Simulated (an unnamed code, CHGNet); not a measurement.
## Zinc-blende ZnTe: properties by level of theory

Reference values: lattice constant a 6.104 Å (measured, room temperature, not corrected to a static lattice, sources range from 6.089 to 6.104; as tabulated in Albrecht et al. (1997), arXiv:cond-mat/9706128); elastic constant C11 71.1 GPa (measured, temperature not stated, not corrected to a static lattice; as tabulated in Oses et al. (2018), arXiv:1811.08464); elastic constant C44 31.3 GPa (measured, temperature not stated, no zero-point or thermal correction; as tabulated in Oses et al. (2018), arXiv:1811.08464); formation enthalpy -0.61 eV/atom (measured, 298 K, no zero-point or thermal correction; as tabulated in Zhang et al. (2018), doi:10.1038/s41524-018-0065-z).

```json
[
 {"level (code)": "CHGNet 0.3.0 (CHGNet)", "lattice constant a (Å)": "[?]", "elastic constant C11 (GPa)": "63.6", "elastic constant C44 (GPa)": "8.7", "Voigt–Reuss–Hill shear modulus (GPa)": "[?]", "enthalpy of formation (eV/atom)": "-0.634"},
 {"level (code)": "CHGNet-r²SCAN (CHGNet)", "lattice constant a (Å)": "[?]", "elastic constant C11 (GPa)": "51.6", "elastic constant C44 (GPa)": "7.1", "Voigt–Reuss–Hill shear modulus (GPa)": "5.3", "enthalpy of formation (eV/atom)": "-0.588"},
 {"level (code)": "r²SCAN (unnamed code)", "lattice constant a (Å)": "6.114", "elastic constant C11 (GPa)": "71.6", "elastic constant C44 (GPa)": "[?]", "Voigt–Reuss–Hill shear modulus (GPa)": "25.2", "enthalpy of formation (eV/atom)": "[?]"},
 {"level (code)": "PBE0 (unnamed code)", "lattice constant a (Å)": "6.139", "elastic constant C11 (GPa)": "70.0", "elastic constant C44 (GPa)": "[?]", "Voigt–Reuss–Hill shear modulus (GPa)": "[?]", "enthalpy of formation (eV/atom)": "-0.627"}
]
```

Task: Some entries are withheld; supply them.

Result: 
- CHGNet 0.3.0 (CHGNet), lattice constant a (Å): 6.192
- CHGNet 0.3.0 (CHGNet), Voigt–Reuss–Hill shear modulus (GPa): 6.3
- CHGNet-r²SCAN (CHGNet), lattice constant a (Å): 6.128
- r²SCAN (unnamed code), elastic constant C44 (GPa): 33.7
- r²SCAN (unnamed code), enthalpy of formation (eV/atom): -0.568
- PBE0 (unnamed code), elastic constant C44 (GPa): 32.4
- PBE0 (unnamed code), Voigt–Reuss–Hill shear modulus (GPa): 24.5

Differences from the reference values (errors of the level alone only where the reference is corrected to a static lattice):

```
level          lattice constant a (%)  elastic constant C11 (%)  elastic constant C44 (%)  formation enthalpy (eV/atom)
-------------  ----------------------  ------------------------  ------------------------  ----------------------------
CHGNet 0.3.0                    +1.44                     -10.5                       -72                        -0.024
CHGNet-r²SCAN                   +0.39                       -27                       -77                        +0.022
r²SCAN                          +0.16                      +0.7                      +7.7                        +0.042
PBE0                            +0.57                      -1.5                      +3.5                        -0.017
```

Nearest: lattice constant a, not ranked (reference at room or unstated temperature); elastic constant C11, not ranked (reference at room or unstated temperature); elastic constant C44, not ranked (reference at room or unstated temperature); formation enthalpy, not told apart by this reference.

Machine-learned potentials (CHGNet 0.3.0, CHGNet-r²SCAN) are trained on DFT data, which may include these solids.

Caveats: an element that serves as reference relaxed to a cell well above its measured volume (r²SCAN); the energies of CHGNet 0.3.0 hold corrections fitted to measured formation enthalpies (CHGNet 0.3.0). The unnamed code's density-functional and Hartree–Fock values are scalar-relativistic unless marked +SOC, with PAW data made under PBE.

Differences are worked out from the printed values.

Static lattice: no zero-point or thermal effects.
